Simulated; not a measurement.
With PBE in a plane-wave PAW code, NbAu2 in the hexagonal phase (P6/mmm; Nb on 1a, Au on 2d) relaxes to a = 4.691 Å, c = 2.762 Å. Against the elements it lies at -0.16 eV/atom, with no fitted shifts.

Electronic character: metallic (no gap).

Measured, for comparison: ΔH_f (eV/atom) -0.14 [room temperature; 298 K; as given in Amanda Wang, Ryan Kingsbury, Matthew McDermott et al., Scientific Reports (2021), doi:10.1038/s41598-021-94550-5] against -0.16. The calculation is for a static lattice.

The first step of the workflow began from a Materials Project structure, measured or hypothetical; the Crystallography Open Database files this formula in space group No. 191, but the cells were not matched. Its standing as an ambient phase is unchecked. The cell was relaxed with PBE under the symmetry of its start; its stability against distortions is not shown here. No spin polarisation was allowed. Axis ratios of metals converge slowly with the k-mesh, so a and c are less sure than the volume. The references are the lowest solids computed at this level, not always the standard phases. Scalar-relativistic: spin–orbit coupling is off unless named, which matters more the heavier the elements.

Potentials: the later of the program's two PAW sets.
